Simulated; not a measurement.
**BaSnO3: computed property card**

BaSnO₃:
Space group Pm-3m (No. 221); a = 4.176 Å, b = 4.176 Å, c = 4.176 Å, α = 90.00°, β = 90.00°, γ = 90.00°

| atom | site | symmetry | x | y | z |
|---|---|---|---|---|---|
| Sn | 1a | m-3m | 0.0000 | 0.0000 | 0.0000 |
| Ba | 1b | m-3m | 0.5000 | 0.5000 | 0.5000 |
| O | 3d | 4/mm.m | 0.0000 | 0.0000 | 0.5000 |

Space group Pm-3m (No. 221), cubic perovskite; conventional cell a = 4.1760 Å, b = 4.1760 Å, c = 4.1760 Å, α = 90.00°, β = 90.00°, γ = 90.00°.

Method: the unnamed program at the PBE level (PAW). Structure relaxed to zero pressure with the same functional. Other levels are named where they apply.

Cell and energy:

```json
{
 "volume_per_atom": "14.57 Å³",
 "density": "6.93 g/cm³",
 "Formation energy from the elements (no fitted shifts)": "-2.15 eV/atom"
}
```

Electronic structure:

```json
{
 "band_gap": "0.48 eV (indirect)",
 "valence_band_maximum": "at R",
 "conduction_band_minimum": "at Γ",
 "smallest_direct_gap_on_the_standard_path": "0.97 eV",
 "electron_effective_mass": "0.13 mₑ (isotropic)",
 "Electron effective mass with spin–orbit coupling": "0.13 mₑ (isotropic)",
 "HSE06 gap on the PBE cell": "2.08 eV",
 "Gap with spin–orbit coupling": "0.48 eV",
 "Z2 indices of the occupied bands with spin–orbit coupling": "0;(000)"
}
```

Mechanics:

```json
{
  "Bulk modulus (Birch–Murnaghan fit)": "1340 kbar",
  "Pressure derivative B′": "5.0",
  "Elastic constants (relaxed ions, GPa)": "C11 = 250, C12 = 76.2, C44 = 89.6",
  "mechanical_stability": "stable (all eigenvalues of C positive)",
  "hill_bulk_and_shear_moduli": "134 and 88.6 GPa",
  "Young's modulus": "218 GPa",
  "Poisson's ratio": "0.23",
  "debye_temperature_from_the_elastic_constants": "483 K"
}
```

Dielectric response:

```json
{
  "Electronic dielectric constant ε∞ (DFPT)": "5.21",
  "Static dielectric constant ε0 (ions relaxed, cell fixed)": "24.7",
  "Born charges (a third of the trace)": "Sn +4.50, Ba +2.76, O -2.42 e"
}
```

Phonons:

```json
{
 "Highest zone-centre frequency (without LO–TO term)": "568 cm⁻¹",
 "zone_centre_stability": "no imaginary mode at Γ",
 "dynamical_stability_on_the_path": "unstable, down to 54i cm⁻¹"
}
```

Charges:

```json
{
  "bader_charges": "Sn +2.43, Ba +1.55, O -1.33 e"
}
```

Measured values beside these (the calculation is for a static lattice, so differences also hold thermal and zero-point effects unless the basis says static lattice):

| quantity | measured | PBE | basis and source |
|---|---|---|---|
| gap (eV) | 2.95 | 0.48 (0.48 with spin–orbit coupling); HSE06 2.08 | indirect, from the absorption edge of a single crystal; temperature not stated; as given in Hyung Joon Kim, Useong Kim, Tai Hoon Kim et al., Physical Review B (2012), arXiv:1207.0764 |
| a (Å) | 4.116 | 4.176 | temperature not stated; as given in Woong-Jhae Lee, Hyung Joon Kim, Jeonghun Kang et al., Annual Review of Materials Research (2017), arXiv:1707.09778 |
| ε∞ | 3.30 | 5.21 | temperature not stated; as given in Jiangang He, Cesare Franchini, Journal of Physics Condensed Matter (2017), arXiv:1706.08159 |

The cell was relaxed with PBE under the symmetry of its start. The references are the lowest solids computed at this level, not always the standard phases (solids in place of the gases). Spin–orbit coupling is left out wherever it is not named.

Potentials: the later of the program's two PAW sets.
